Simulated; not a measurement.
TlInTe2 (I4/mcm, No. 140)

Calculation: dielectric-dependent PBEsol hybrid (PAW).

Settings: plane-wave cutoff 460 eV, 4×4×4 k mesh, Fermi–Dirac smearing 0.01 eV, scalar-relativistic PAW data made under PBE.

Cell: measured lattice: a = 8.4940 Å, b = 8.4940 Å, c = 7.1810 Å, α = 90.00°, β = 90.00°, γ = 90.00°.

```yaml
band_gap: 0.73 eV
smallest_direct_gap_on_the_k_points_sampled: 0.81 eV
direct gap at Γ: 2.77 eV
```

Measured, for comparison: band gap 0.75 ± 0.05 eV (temperature not stated, midpoint of the printed range, thermal gap, spread of authors; as tabulated in arXiv:0804.1639).

Note: cell and atoms aren't relaxed at this level (pressure -0.6 GPa).

Spin–orbit coupling is not included; with these elements it can move the gap by several tenths of an eV or more.

Computing time: very roughly 12 core-minutes.
